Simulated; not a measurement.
# Li²⁺ in 1s1: an all-electron calculation

Wanted: eigenvalues, radial structure and energy terms of the lithium ion Li2+.

Method: non-relativistic Kohn-Sham, OLYP, spin-polarised, spherical densities, point nucleus; open shells are filled with parallel spins first. Code: a radial shooting solver on a logarithmic mesh, Libxc functionals.

**1. Starting point**

* element: lithium (Z = 3)
* charge: +2
* electrons: 1
* configuration: 1s1

The outer shells:

Li²⁺
```
1s [↑ ]
```

In the logs a row gives level, spin channel, occupation and eigenvalue; Etot, Ekin, Encl (electron-nucleus), Eh (Hartree) and Exc are energies, all in hartree; err is the last residual, it the number of iterations.

**2. The calculation**

Settings of this run:

```text
Z 3
configuration 1s1
relativity non-relativistic
functional optx,lyp
spin polarised
nucleus point
```

Run with:

```sh
$ python run_ks.py task.json out
```

All runs below come from this command, one after another.

The log of the run:

```text
1s      1   1.0000          -3.80725513
Etot -4.494789012002619
Ekin 4.494789011938323
Encl -8.99425076996017
Eh 0.9340802501921069
Exc -0.92940750417288
err 1.508320280975031e-09
it 12
```

Residual by iteration: 7.0e-01, 4.9e-01, 1.6e-03, 3.2e-04, 3.4e-05, 1.2e-06, 4.3e-08, 2.2e-08, 1.1e-08, 5.3e-09, 1.5e-09, 1.5e-09.

**3. Orbitals and density**

Sizes of the orbitals, from the radial functions (bohr):

```
level  occupation  energy (eV)     <r>  outermost maximum (interpolated)  90 % within  nodes
1s up           1      -103.60  0.5033                             0.332        0.897      0
```

Radial density 4πr²ρ:

```
r (bohr)  4πr²ρ (e/bohr)
  0.0180         0.03180
  0.0228         0.04915
  0.0285         0.07433
  0.0359          0.1130
  0.0449          0.1675
  0.0562          0.2450
  0.0709          0.3566
  0.0886          0.5012
   0.112          0.6930
   0.140          0.9154
   0.175           1.159
   0.221           1.399
   0.276           1.567
   0.345           1.615
   0.436           1.492
   0.545           1.210
   0.687          0.8184
   0.860          0.4578
    1.08          0.2017
    1.36         0.06330
    1.70         0.01403
```

Electron localisation function: r (bohr), ELF and a bar.

```
   0.0168  1.00 ##############################
   0.0210  1.00 ##############################
   0.0265  1.00 ##############################
   0.0331  1.00 ##############################
   0.0418  1.00 ##############################
   0.0523  1.00 ##############################
   0.0654  1.00 ##############################
   0.0825  1.00 ##############################
    0.103  1.00 ##############################
    0.129  1.00 ##############################
    0.163  1.00 ##############################
    0.204  1.00 ##############################
    0.257  1.00 ##############################
    0.321  1.00 ##############################
    0.402  1.00 ##############################
    0.507  1.00 ##############################
    0.634  1.00 ##############################
    0.794  1.00 ##############################
     1.00  1.00 ##############################
     1.25  1.00 ##############################
     1.58  1.00 ##############################
     1.98  1.00 ##############################
```

Slater integrals of the outer shells (eV):

```csv
integral,shells,value
F0,"1s, 1s",50.835
```

X-ray form factor f at sin θ/λ (1/Å): 0.05: 0.99, 0.15: 0.95, 0.25: 0.86, 0.4: 0.70, 0.6: 0.48, 1: 0.20, 1.5: 0.07.

**4. Results**

```
                        quantity                    value
                    total energy         -4.49479 hartree
exchange-correlation share of it                  20.68 %
                            −T/E                   1.0000
          highest occupied level        1s up, -103.60 eV
    most extended occupied level  1s up, <r> = 0.503 bohr
 radius at density 0.001 e/bohr³                1.53 bohr
    maxima of the radial density                        1
         ionisation energy, NIST       122.45 (theory) eV
```

What this shows: The radial density shows 1 maxima for 1 occupied principal shells. −T/E = 1.0000, near the virial value of 1. Minus the highest eigenvalue, 103.60 eV, is 85 % of the tabulated ionisation energy (122.45 eV); the potential of a semilocal functional falls off too fast, so its top eigenvalue is too shallow. 

Run time: the run behind this needed 0.03 s of wall time on one thread (processor not recorded).
